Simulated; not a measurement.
With PBEsol (plane waves, PAW), BaS in the rock salt structure (Fm-3m) relaxes to a = 6.332 Å. Ba has 6 nearest neighbours from 3.17 Å (octahedral); S has 6 nearest neighbours from 3.17 Å (octahedral). Against the elements it lies at -2.15 eV/atom, with no fitted shifts.

The Kohn–Sham gap is 2.04 eV (indirect). The valence maximum lies at Γ and the conduction minimum at X (3 equivalent valleys). HSE06 on the same cell gives 3.07 eV. Gap from PBEsol with spin–orbit coupling: 1.99 eV. The electron mass is 0.32, 0.32, 1.3 mₑ (principal values).

An equation-of-state fit gives a bulk modulus of 46.5 GPa. The relaxed-ion elastic constants in GPa are C11 = 104, C12 = 17.7, C44 = 18.2. The elastic constants imply a Debye temperature near 253 K. Perturbation theory gives ε∞ = 4.99. Born charges are Ba +2.62, S -2.62 e.

Measured, for comparison: gap (eV) 3.88 [optical gap; below room temperature; 113 K; as given in M J Lucero, T M Henderson, G E Scuseria, Journal of Physics Condensed Matter (2012), arXiv:1111.4515] against 2.04 (1.99 with spin–orbit coupling); HSE06 3.07; a (Å) 6.389 [room temperature; as given in M J Lucero, T M Henderson, G E Scuseria, Journal of Physics Condensed Matter (2012), arXiv:1111.4515] against 6.332; ΔH_f (eV/atom) -2.38 [room temperature; 298 K; as given in Yubo Zhang, Daniil A. Kitchaev, Julia Yang et al., npj Computational Materials (2018), doi:10.1038/s41524-018-0065-z] against -2.15. The calculation is for a static lattice.

The PBEsol relaxation kept the symmetry of its start. The references are the lowest solids computed at this level, not always the standard phases. Spin–orbit coupling is left out wherever it is not named.

Potentials: the later of the program's two PAW sets.
